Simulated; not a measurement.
A calculation on spinel ZnGa₂O₄ returned lattice constant a 8.334 Å, cohesive energy 4.37 eV/atom.

For reference: lattice constant a 8.336 Å (measured, temperature not stated, not corrected to a static lattice; as tabulated in Errandonea et al. (2009), arXiv:1005.0264).

### Question
Which level of theory produced these numbers?
A) LDA
B) PBE-D3(BJ)
C) r²SCAN
D) PBE0

### Answer
D, PBE0

The others give: r²SCAN 8.328 Å, 4.66 eV/atom; PBE-D3(BJ) 8.395 Å, 4.66 eV/atom; LDA 8.247 Å, 5.54 eV/atom.

Unless a cell is named, each level is at its own relaxed cell (LDA 10.02, PBE-D3(BJ) 10.57, PBE0 10.34, r²SCAN 10.31 Å³/atom).

The program's density-functional and Hartree–Fock values are scalar-relativistic unless marked +SOC, with PAW data made under PBE.
